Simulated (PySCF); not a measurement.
**AlH (SMILES [AlH]): B2PLYP/def2-TZVPPD**

What is the vertical ionisation energy of AlH at B2PLYP/def2-TZVPPD? The job is set up through a Python script.

The calculation is run with PySCF 2.14.0.

5 further runs of the same task are left out: 1 that didn't finish, 4 set aside as unsound or not needed. Runs told in other sessions of the task aren't counted.

## Step 1: The structure to begin with

AlH: 2 atoms, total charge 0, spin state singlet. SMILES: `[AlH]`. The shape comes from GFN2-xTB, which is rough for such elements, and wasn't checked as a minimum.

Bond lengths: Al1–H2 1.613 Å.

## Step 2: A single-point energy at B2PLYP/def2-TZVPPD

The input, run.py:

```python
# AlH
from pyscf import gto, dft, mp

mol = gto.M(
    atom='''
Al   0.000000   0.000000   0.000000
H    0.000000   0.000000   1.613470
''',
    max_memory=1860,
    verbose=3,
    charge=0,
    basis='def2-tzvppd',
    spin=0,
)

myscf = dft.RKS(mol, xc='0.53*HF + 0.47*B88, 0.73*LYP')
myscf.grids.level = 5
myscf.conv_tol = 1e-10
myscf.kernel()
if not myscf.converged:
    myscf = myscf.newton().run(myscf.mo_coeff, myscf.mo_occ)

pt = mp.MP2(myscf, frozen=5).run()
etot = myscf.e_tot + 0.27 * pt.e_corr
print('PT2 part  %.8f' % (0.27 * pt.e_corr))
print('E(%s) = %.9f' % ('B2PLYP', etot))
```

Launch:

```bash
$ OMP_NUM_THREADS=1 python run.py
```

What it wrote:

```text
converged SCF energy = -242.840123281357
E(RMP2) = -242.919611220099  E_corr = -0.0794879387425753
E(SCS-RMP2) = -242.931794063072  E_corr = -0.0916707817151368
PT2 part  -0.02146174
E(B2PLYP) = -242.861585025
```

Run time: 2.3 s. Hardware: 1 thread of Arm Neoverse V2, shared host; peak memory 0.29 GiB.

## Step 3: The doublet cation

The input, job.py:

```python
from pyscf import gto, dft, mp

mol = gto.M(
    atom='Al 0.000000 0.000000 0.000000; H 0.000000 0.000000 1.613470',
    basis='def2-tzvppd',
    max_memory=1860,
    spin=1,
    verbose=4,
    charge=1,
)

mf = dft.UKS(mol)
mf.xc = '0.53*HF + 0.47*B88, 0.73*LYP'
mf.grids.level = 5
mf.conv_tol = 1e-10
mf.kernel()
if not mf.converged:
    mf = mf.newton().run(mf.mo_coeff, mf.mo_occ)

pt = mp.MP2(mf, frozen=5).run()
energy = mf.e_tot + 0.27 * pt.e_corr
print('PT2 part  %.8f' % (0.27 * pt.e_corr))
print('Final energy', energy)
```

Launch:

```bash
$ OMP_NUM_THREADS=1 python job.py
```

What it wrote:

```text
PySCF version 2.14.0

[INPUT] num. atoms = 2
[INPUT] num. electrons = 13
[INPUT] charge = 1
[INPUT] spin (= nelec alpha-beta = 2S) = 1
[INPUT] symmetry False subgroup None
[INPUT] Mole.unit = angstrom
[INPUT] Symbol           X                Y                Z      unit          X                Y                Z       unit  Magmom
[INPUT]  1 Al     0.000000000000   0.000000000000   0.000000000000 AA    0.000000000000   0.000000000000   0.000000000000 Bohr   0.0
[INPUT]  2 H      0.000000000000   0.000000000000   1.613470000000 AA    0.000000000000   0.000000000000   3.049016410202 Bohr   0.0

nuclear repulsion = 4.26367006635388
number of shells = 23
number of NR pGTOs = 88
number of NR cGTOs = 65
basis = def2-tzvppd
ecp = {}

******** <class 'pyscf.dft.uks.UKS'> ********
method = UKS
initial guess = minao
damping factor = 0
level_shift factor = 0
DIIS = <class 'pyscf.scf.diis.CDIIS'>
diis_start_cycle = 1
diis_space = 8
diis_damp = 0
SCF conv_tol = 1e-10
SCF conv_tol_grad = None
SCF max_cycles = 50
direct_scf = True
direct_scf_tol = 1e-13
number electrons alpha = 7  beta = 6
XC library pyscf.dft.libxc version 7.0.0
    S. Lehtola, C. Steigemann, M. J.T. Oliveira, and M. A.L. Marques.,  SoftwareX 7, 1–5 (2018)
XC functionals = 0.53*HF + 0.47*B88, 0.73*LYP
    A. D. Becke.,  Phys. Rev. A 38, 3098 (1988)
    C. Lee, W. Yang, and R. G. Parr.,  Phys. Rev. B 37, 785 (1988)
    B. Miehlich, A. Savin, H. Stoll, and H. Preuss.,  Chem. Phys. Lett. 157, 200 (1989)
radial grids:
    Treutler-Ahlrichs [JCP 102, 346 (1995); DOI:10.1063/1.469408] (M4) radial grids

becke partition: Becke, JCP 88, 2547 (1988); DOI:10.1063/1.454033
pruning grids: <function nwchem_prune>
grids dens level: 5
symmetrized grids: False
atomic radii adjust function: <function treutler_atomic_radii_adjust>
small_rho_cutoff = 0
Set gradient conv threshold to 1e-05
tot grids = 66592
init E= -242.676529405773
[... the frontier-level lines of each cycle are left out ...]


cycle= 1 E= -242.527384344519  delta_E= 0.149  |g|= 0.137  |ddm|= 0.737
cycle= 2 E= -242.549990674945  delta_E= -0.0226  |g|= 0.0567  |ddm|= 0.453
cycle= 3 E= -242.551246211933  delta_E= -0.00126  |g|= 0.0136  |ddm|= 0.0604
cycle= 4 E= -242.551507065585  delta_E= -0.000261  |g|= 0.00338  |ddm|= 0.0344
cycle= 5 E= -242.551532853932  delta_E= -2.58e-05  |g|= 0.000586  |ddm|= 0.0114
cycle= 6 E= -242.551533620847  delta_E= -7.67e-07  |g|= 0.000134  |ddm|= 0.00178
cycle= 7 E= -242.551533662047  delta_E= -4.12e-08  |g|= 5.12e-05  |ddm|= 0.000329
cycle= 8 E= -242.551533671727  delta_E= -9.68e-09  |g|= 2.47e-05  |ddm|= 0.000172
cycle= 9 E= -242.551533674149  delta_E= -2.42e-09  |g|= 7.11e-06  |ddm|= 0.000117
cycle= 10 E= -242.551533674367  delta_E= -2.17e-10  |g|= 8.17e-07  |ddm|= 4.98e-05
cycle= 11 E= -242.551533674369  delta_E= -2.56e-12  |g|= 1.22e-07  |ddm|= 4.02e-06
Extra cycle  E= -242.551533674368  delta_E= 1.82e-12  |g|= 4.33e-08  |ddm|= 5.01e-07
converged SCF energy = -242.551533674368  <S^2> = 0.76593739  2S+1 = 2.0158744

******** <class 'pyscf.mp.ump2.UMP2'> ********
nocc = (np.int64(2), np.int64(1)), nmo = (60, 60)
frozen orbitals 5
E(UMP2) = -242.595025799907  E_corr = -0.0434921255391623
E(SCS-UMP2) = -242.602274930938  E_corr = -0.0507412565700647
E_corr(same-spin) = -0.00167226239645775
E_corr(oppo-spin) = -0.0418198631427045
PT2 part  -0.01174287
Final energy -242.5632765482632
```

Wall time 4.5 s (1 thread of Arm Neoverse V2, shared host); peak memory 0.3 GiB.

## Step 4: What came out

Level: B2PLYP/def2-TZVPPD, 5 core orbitals frozen.

| quantity | value |
| --- | --- |
| singlet AlH: total energy | -242.86159 Eh |
| singlet AlH: dipole moment (SCF part) | 0.05 D |
| singlet AlH: HOMO energy (SCF part's orbitals) | -6.56 eV |
| singlet AlH: LUMO energy (SCF part's orbitals) | -0.74 eV |
| singlet AlH: HOMO–LUMO gap (SCF part's orbitals) | 5.81 eV |
| doublet cation: total energy | -242.56328 Eh |
| doublet cation: HOMO energy (SCF part's orbitals) (highest over α and β) | -15.09 eV |
| doublet cation: LUMO energy (SCF part's orbitals) (lowest over α and β) | -9.17 eV |
| doublet cation: ⟨S²⟩ | 0.766 |
| vertical ionisation energy (to the doublet cation) | 8.117 eV |

What this shows: The vertical ionisation energy comes to 8.12 eV (783 kJ/mol). −ε(HOMO) before ionisation, 6.56 eV, is 1.56 eV below this ionisation energy.
